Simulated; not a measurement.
# N₂ (triplet): one geometry, many settings at distance N1–N2 = 1.120 Å, part 2 of 2

Gaussian basis; the settings change from run to run. The steps go on from the part before.

### 7 NEVPT2(4,3)/def2-SVP

Input file in.yaml:

```yaml
crystal:
  periodic: [false, false, false]
  atoms:
    - {symbol: N, position_ang: [0.000000, 0.000000, 0.000000]}
    - {symbol: N, position_ang: [0.000000, 0.000000, 1.120000]}
basis:
  gaussian: {orbitals: def2-SVP}
magnetization: {spin_polarized: false, initial_magnetization: 2}
hamiltonian: {pseudopotentials: {relativity: scalar}}
correlation: {method: sc_nevpt2, electrons: all, active_space: {window: {electrons: 4, orbitals: 3}, states: [{multiplicity: 3, weights: [1, 0.5, 0.5]}]}}
output: {forces: true}
```

Started as:

```bash
$ dft run in.yaml --threads 1 --pin off --events-out ev --progress --plain --max-ram 2393MiB
```

The log of the run, shortened:

```text
Functional definition: HF
  name "HF"
  cite "Fock, Z. Phys. 61, 126 (1930) doi:10.1007/BF01340294"
  parent pbe
[...]
500 factors; integrals over basis functions are off by at most 1.4e-7 eV
[...]
mean field -2957.15214299 eV, -108.6733368253 hartree, gradient 1.7e-6 eV, S^2 2.000000; 10 other end points of the search recorded, 0 dependent functions left out
reference -2957.15214299 eV, -108.6733368253 hartree; 8, 6 occupied and 20, 22 virtual orbitals, 500 factors
state -2957.11952745 eV, -108.6721382261 hartree
state -2955.95880973 eV, -108.6294826368 hartree
state -2945.09271607 eV, -108.2301610601 hartree
state -2957.11952745 eV, -108.6721382261 hartree; corrected -2963.50905352 eV, -108.9069489782 hartree
state -2955.95880973 eV, -108.6294826368 hartree; corrected -2962.69679605 eV, -108.8770990668 hartree
state -2945.09271607 eV, -108.2301610601 hartree; corrected -2953.11590251 eV, -108.5250077236 hartree
[...]
Total energy: -2960.70770140 eV, -108.8040011867 hartree
Relativity: scalar
Atom 0 at     0.000000     0.000000     0.000000 Å, force    -0.000000    -0.000000   -23.966305 eV/Å
Atom 1 at     0.000000     0.000000     1.120000 Å, force     0.000000     0.000000    23.966305 eV/Å
Dipole moment:     0.000000     0.000000     0.000000 e Å
```

Wall time 0.72 s (1 thread of Arm Neoverse V1, shared host).

From the report: 2 determinants; active occupations (of the averaged states) 1.50, 1.25, 1.25.

### 8 MRCISD+Q(6,6)/6-31G

Input file in.yaml:

```yaml
crystal:
  periodic: [false, false, false]
  atoms:
    - {symbol: N, position_ang: [0.000000, 0.000000, 0.000000]}
    - {symbol: N, position_ang: [0.000000, 0.000000, 1.120000]}
basis:
  gaussian: {orbitals: 6-31G}
magnetization: {spin_polarized: false, initial_magnetization: 2}
correlation: {method: fic_mrcisd_q, electrons: outside_noble_gas, active_space: {window: {electrons: 6, orbitals: 6}, states: [{multiplicity: 3, weights: [1, 1]}, {multiplicity: 5, weights: [1]}]}}
```

The command is unchanged.

The log of the run, shortened:

```text
Functional definition: HF
  name "HF"
  cite "Fock, Z. Phys. 61, 126 (1930) doi:10.1007/BF01340294"
  parent pbe
[...]
406 factors; integrals over basis functions are off by at most 2.0e-8 eV
[...]
mean field -2956.33488196 eV, -108.6433030363 hartree, gradient 7.5e-6 eV, S^2 2.000000; 9 other end points of the search recorded, 0 dependent functions left out
reference -2956.33488196 eV, -108.6433030363 hartree; 8, 6 occupied and 10, 12 virtual orbitals, 406 factors
state -2958.88890326 eV, -108.7371615877 hartree
state -2957.38253447 eV, -108.6818035559 hartree
contracted CI cycle   1: correlation 0.00000000 eV, 0.0000000000 hartree, residual 1.37e1 eV
contracted CI cycle   2: correlation -2.43328052 eV, -0.0894214096 hartree, residual 2.84e0 eV
contracted CI cycle   3: correlation -2.54772167 eV, -0.0936270446 hartree, residual 7.39e-1 eV
[...]
contracted CI cycle   2: correlation -2.32764301 eV, -0.0855393031 hartree, residual 2.72e0 eV
contracted CI cycle   3: correlation -2.43419154 eV, -0.0894548891 hartree, residual 6.69e-1 eV
contracted CI cycle   4: correlation -2.44107112 eV, -0.0897077089 hartree, residual 2.24e-1 eV
contracted CI cycle   5: correlation -2.44198221 eV, -0.0897411908 hartree, residual 1.00e-1 eV
contracted CI cycle   6: correlation -2.44221745 eV, -0.0897498360 hartree, residual 5.45e-2 eV
contracted CI cycle   7: correlation -2.44228059 eV, -0.0897521564 hartree, residual 2.60e-2 eV
contracted CI cycle   8: correlation -2.44229226 eV, -0.0897525849 hartree, residual 9.28e-3 eV
contracted CI cycle   9: correlation -2.44229369 eV, -0.0897526375 hartree, residual 3.30e-3 eV
contracted CI cycle  10: correlation -2.44229388 eV, -0.0897526446 hartree, residual 1.27e-3 eV
state -2951.58892130 eV, -108.4688921989 hartree; corrected -2954.12868429 eV, -108.5622267671 hartree
Total energy: -2958.57497178 eV, -108.7256248189 hartree
```

It took 1.6 s on 1 thread of Arm Neoverse V1, shared host.

From the report: 56 determinants; active occupations (of the averaged states) 1.98, 1.31, 1.31, 0.69, 0.69, 0.02.

### 9 NEVPT4(SD)(8,7)/6-31G

Input file in.yaml:

```yaml
crystal:
  periodic: [false, false, false]
  atoms:
    - {symbol: N, position_ang: [0.000000, 0.000000, 0.000000]}
    - {symbol: N, position_ang: [0.000000, 0.000000, 1.120000]}
basis:
  gaussian: {orbitals: 6-31G}
magnetization: {spin_polarized: false, initial_magnetization: 2}
correlation: {method: fic_nevpt4_sd, electrons: valence, active_space: {window: {electrons: 8, orbitals: 7}, states: [{multiplicity: 3, weights: [1, 1, 1, 0.5]}], root: 0}}
```

The command is unchanged.

The log of the run, shortened:

```text
Functional definition: HF
  name "HF"
  cite "Fock, Z. Phys. 61, 126 (1930) doi:10.1007/BF01340294"
  parent pbe
[...]
406 factors; integrals over basis functions are off by at most 2.0e-8 eV
[...]
mean field -2956.33488196 eV, -108.6433030363 hartree, gradient 7.5e-6 eV, S^2 2.000000; 9 other end points of the search recorded, 0 dependent functions left out
reference -2956.33488196 eV, -108.6433030363 hartree; 8, 6 occupied and 10, 12 virtual orbitals, 406 factors
state -2958.63544728 eV, -108.7278472525 hartree
state -2958.23081851 eV, -108.7129774195 hartree
state -2958.23081851 eV, -108.7129774195 hartree
state -2957.24396966 eV, -108.6767113932 hartree
state -2958.63544728 eV, -108.7278472525 hartree; corrected -2961.49101100 eV, -108.8327872837 hartree
state -2958.23081851 eV, -108.7129774195 hartree; corrected -2961.23681276 eV, -108.8234456705 hartree
state -2958.23081851 eV, -108.7129774195 hartree; corrected -2961.23681276 eV, -108.8234456705 hartree
state -2957.24396966 eV, -108.6767113932 hartree; corrected -2959.99277327 eV, -108.7777280623 hartree
Total energy: -2961.49101100 eV, -108.8327872837 hartree
```

It took 8.5 s on 1 thread of Arm Neoverse V1, shared host.

From the report: 321 determinants; active occupations (of the averaged states) 1.97, 1.74, 1.74, 1.44, 0.55, 0.55, 0.01.

### 10 CCSDT on UHF/def2-mTZVP

Input file in.yaml:

```yaml
crystal:
  periodic: [false, false, false]
  atoms:
    - {symbol: N, position_ang: [0.000000, 0.000000, 0.000000]}
    - {symbol: N, position_ang: [0.000000, 0.000000, 1.120000]}
basis:
  gaussian: {orbitals: def2-mTZVP}
magnetization: {spin_polarized: true, initial_magnetization: 2}
hamiltonian: {pseudopotentials: {relativity: none}}
correlation: {method: ccsdt, electrons: outside_noble_gas}
scf: {lower_state_search: light}
output: {forces: true}
```

Launched as before.

The log of the run, shortened:

```text
Functional definition: HF
  name "HF"
  cite "Fock, Z. Phys. 61, 126 (1930) doi:10.1007/BF01340294"
  parent pbe
[...]
540 factors; integrals over basis functions are off by at most 1.1e-7 eV
[...]
mean field -2959.30362210 eV, -108.7524022241 hartree, gradient 8.2e-7 eV, S^2 2.011186; 10 other end points of the search recorded, 0 dependent functions left out
determinant -2959.30362210 eV, -108.7524022241 hartree, with singles and doubles -2966.66342808 eV, -109.0228701051 hartree
determinant -2958.15340045 eV, -108.7101323582 hartree, with singles and doubles -2965.54932513 eV, -108.9819275771 hartree
determinant -2957.85022150 eV, -108.6989907374 hartree, with singles and doubles -2966.43236970 eV, -109.0143788662 hartree
determinant -2959.30362210 eV, -108.7524022241 hartree, with singles and doubles -2966.67128603 eV, -109.0231588797 hartree
determinant -2957.85022150 eV, -108.6989907374 hartree, with singles and doubles -2966.43271120 eV, -109.0143914162 hartree
2 core orbitals not correlated: weight in the atoms' cores, before any rotation towards them, 1.000 or more for the frozen orbitals, at most 0.000 for the correlated occupied ones
reference -2959.30362210 eV, -108.7524022241 hartree; 6, 4 occupied and 30, 32 virtual orbitals, 540 factors
second order -6.60044270 eV of doubles, -0.00000000 eV of singles
cycle   1  -7.00038876 eV  change   -4.0e-1 eV  update   6.4e-2
[...]
cycle  26  -8.06709083 eV  change   -1.2e-7 eV  update   4.9e-8
WARN: these amplitudes may be one of several solutions (largest doubles amplitude 0.85, level shift 0.00 eV)
[...]
Total energy: -2967.37071293 eV, -109.0488623442 hartree
Atom 0 at     0.000000     0.000000     0.000000 Å, force     0.000000     0.000000   -18.922384 eV/Å
Atom 1 at     0.000000     0.000000     1.120000 Å, force    -0.000000    -0.000000    18.922384 eV/Å
Dipole moment:    -0.000000    -0.000000    -0.000000 e Å
```

Wall time 86 s (1 thread of Arm Neoverse V1, shared host); peak memory 0.81 GiB.

From the report: ⟨S²⟩ of the determinant 2.011 (pure triplet: 2.00); correlation -8.0671 eV; T1 0.012; largest double amplitude 0.85. The report flags that the cluster equations may have other roots.

### 11 All runs side by side

 † marks a result that the program doubts.

```
                                                        level         correlated  functions  energy (eV)    time
                                      MP2 on ROHF/aug-cc-pVDZ  outside noble gas         46   -2965.2551   1.4 s
                                      BCCD on UHF/def2-SVPD †                all         40   -2963.3358     7 s
                                    CCSDT(Q) on UHF/cc-pVDZ †  outside noble gas         28   -2966.2808     7 s
                                       BCCD on UHF/def2-SVP †            valence         28   -2962.8059   1.3 s
                             MRCISD+Q(relaxed)(6,7)/cc-pVDZ †            valence         28   -2966.2530    10 s
NEVPT2(4,3)/def2-SVP (mean of several states, relativity set)                all         28   -2960.7077  0.72 s
                 MRCISD+Q(6,6)/6-31G (mean of several states)  outside noble gas         18   -2958.5750   1.6 s
            NEVPT4(SD)(8,7)/6-31G (lowest root of an average)            valence         18   -2961.4910   8.5 s
                                    CCSDT on UHF/def2-mTZVP †  outside noble gas         38   -2967.3707    86 s
```

### 12 What came out

What follows sums up all 2 parts.

| quantity | value |
| --- | --- |
| runs | 9 |
| quickest | NEVPT2(4,3)/def2-SVP (mean of several states, relativity set), 0.72 s |
| slowest | CCSDT on UHF/def2-mTZVP †, 86 s |

In words: Total energies in different bases, with other cores or another treatment of relativity can't be set against each other. CCSDT on UHF/def2-mTZVP † took 119 times as long as NEVPT2(4,3)/def2-SVP (mean of several states, relativity set); the jobs differ in more than the method.

Huber and Herzberg's tables give the ground state of this molecule as 1Σg+; the runs here treat another spin state.
